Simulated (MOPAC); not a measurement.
Input for MOPAC: PM7 on C2H4 (SMILES C=C).

```
PM7 1SCF PRECISE CHARGE=0 THREADS=1
C2H4

C      0.54158541 1    -0.47513715 1     0.21440206 1
C     -0.39644416 1     0.46075376 1     0.22515610 1
H      0.53829570 1    -1.28306080 1     0.93615322 1
H      1.34178418 1    -0.47278051 1    -0.51613677 1
H     -0.40370765 1     1.26947999 1    -0.49598543 1
H     -1.19576630 1     0.44792732 1     0.95627562 1
```

It printed:

```
*******************************************************************************
 **                                                                           **
 **                              MOPAC v23.2.5                                **
 **                                                                           **
 *******************************************************************************
 ** MOPAC's Digital Object Identifier: https://doi.org/10.5281/zenodo.6511958 **
 **                                                                           **
 ** Please cite the open-source release paper for use of this MOPAC version:  **
 ** J. E. Moussa and J. J. P. Stewart (2026)                                  **
 ** MOPAC: An open-source semiempirical molecular orbital program             **
 ** J. Open Source Softw., 11(119), 8025, https://doi.org/10.21105/joss.08025 **
 *******************************************************************************

                              PM7 CALCULATION RESULTS

 *******************************************************************************
 *  PM7        - The PM7 Hamiltonian to be used
 *
 *
 *
 *                 CHARGE ON SYSTEM = 0
 *
 *
 *
 *  PRECISE    - TIGHTER CRITERIA TO BE USED
 *  1SCF       - DO 1 SCF AND THEN STOP
 *  THREADS=1  - MULTI-THREADING NOT USED
 *  T=         - A TIME OF 172800.0 SECONDS REQUESTED
 *  DUMP=N     - RESTART FILE WRITTEN EVERY 7200.0 SECONDS REQUESTED
 *******************************************************************************
PM7 1SCF PRECISE CHARGE=0 THREADS=1
 C2H4

   ATOM   CHEMICAL          X               Y               Z
  NUMBER   SYMBOL      (ANGSTROMS)     (ANGSTROMS)     (ANGSTROMS)

     1       C          0.54158541  *  -0.47513715  *   0.21440206  *
     2       C         -0.39644416  *   0.46075376  *   0.22515610  *
     3       H          0.53829570  *  -1.28306080  *   0.93615322  *
     4       H          1.34178418  *  -0.47278051  *  -0.51613677  *
     5       H         -0.40370765  *   1.26947999  *  -0.49598543  *
     6       H         -1.19576630  *   0.44792732  *   0.95627562  *



          CARTESIAN COORDINATES

    NO.       ATOM           X           Y           Z

     1         C          0.5416     -0.4751      0.2144
     2         C         -0.3964      0.4608      0.2252
     3         H          0.5383     -1.2831      0.9362
     4         H          1.3418     -0.4728     -0.5161
     5         H         -0.4037      1.2695     -0.4960
     6         H         -1.1958      0.4479      0.9563

 General Reference for PM7:
 "Optimization of Parameters for Semiempirical Methods VI: More Modifications to the
 NDDO Approximations and Re-optimization of Parameters", J. J. P. Stewart, J. Mol. Mod., 1:32, 19 (2013)
 https://link.springer.com/article/10.1007/s00894-012-1667-x

           Empirical Formula: C2 H4  =     6 atoms



      MOLECULAR POINT GROUP   :   D2h


      RHF CALCULATION, NO. OF DOUBLY OCCUPIED LEVELS = 6


 -------------------------------------------------------------------------------
 PM7 1SCF PRECISE CHARGE=0 THREADS=1
 C2H4



     1SCF WAS SPECIFIED, SO BFGS WAS NOT USED
     SCF FIELD WAS ACHIEVED


                              PM7 CALCULATION
                                                       MOPAC v23.2.5 Linux




          FINAL HEAT OF FORMATION =         14.47450 KCAL/MOL =      60.56129 KJ/MOL


          COSMO AREA              =         71.25 SQUARE ANGSTROMS
          COSMO VOLUME            =         53.00 CUBIC ANGSTROMS

          IONIZATION POTENTIAL    =         10.781740 EV
          HOMO LUMO ENERGIES (EV) =        -10.782  1.029
          NO. OF FILLED LEVELS    =          6
          MOLECULAR WEIGHT        =         28.0536         POINT GROUP:  D2h

          MOLECULAR DIMENSIONS (Angstroms)

            Atom       Atom       Distance
            H     6    H     4     3.07488
            H     5    H     3     2.95318
            C     1    H     5     0.00269


          SCF CALCULATIONS        =          1





   ATOM   CHEMICAL          X               Y               Z
  NUMBER   SYMBOL      (ANGSTROMS)     (ANGSTROMS)     (ANGSTROMS)

     1       C          0.54158541  *  -0.47513715  *   0.21440206  *
     2       C         -0.39644416  *   0.46075376  *   0.22515610  *
     3       H          0.53829570  *  -1.28306080  *   0.93615322  *
     4       H          1.34178418  *  -0.47278051  *  -0.51613677  *
     5       H         -0.40370765  *   1.26947999  *  -0.49598543  *
     6       H         -1.19576630  *   0.44792732  *   0.95627562  *

                             CARTESIAN COORDINATES

   1    C        0.541585410    -0.475137150     0.214402060
   2    C       -0.396444160     0.460753760     0.225156100
   3    H        0.538295700    -1.283060800     0.936153220
   4    H        1.341784180    -0.472780510    -0.516136770
   5    H       -0.403707650     1.269479990    -0.495985430
   6    H       -1.195766300     0.447927320     0.956275620


           Empirical Formula: C2 H4  =     6 atoms



      MOLECULAR POINT GROUP   :   D2h


                  EIGENVALUES
 -26.95480 -20.05989 -16.35600 -14.29741 -12.13485 -10.78174   1.02878   5.46006
   5.61684   6.37788   6.47478   6.48744


              NET ATOMIC CHARGES AND DIPOLE CONTRIBUTIONS

  ATOM NO.   TYPE          CHARGE      No. of ELECS.   s-Pop       p-Pop
    1          C          -0.283616        4.2836     1.09842     3.18520
    2          C          -0.283614        4.2836     1.09842     3.18519
    3          H           0.141620        0.8584     0.85838
    4          H           0.141995        0.8580     0.85801
    5          H           0.141987        0.8580     0.85801
    6          H           0.141629        0.8584     0.85837
 DIPOLE           X         Y         Z       TOTAL
 POINT-CHG.    -0.005    -0.005    -0.002     0.008
 HYBRID        -0.002    -0.002     0.001     0.003
 SUM           -0.007    -0.007    -0.001     0.010


          ATOMIC ORBITAL ELECTRON POPULATIONS

     Atom    s        px        py        pz
    1  C   1.09842   1.04989   1.05075   1.08456
    2  C   1.09842   1.04961   1.05103   1.08456
    3  H   0.85838
    4  H   0.85801
    5  H   0.85801
    6  H   0.85837

 **********************
 *                    *
 * JOB ENDED NORMALLY *
 *                    *
 **********************




 == MOPAC DONE ==
```

The run finished.

Cost: around 0.03 core-seconds (rough).
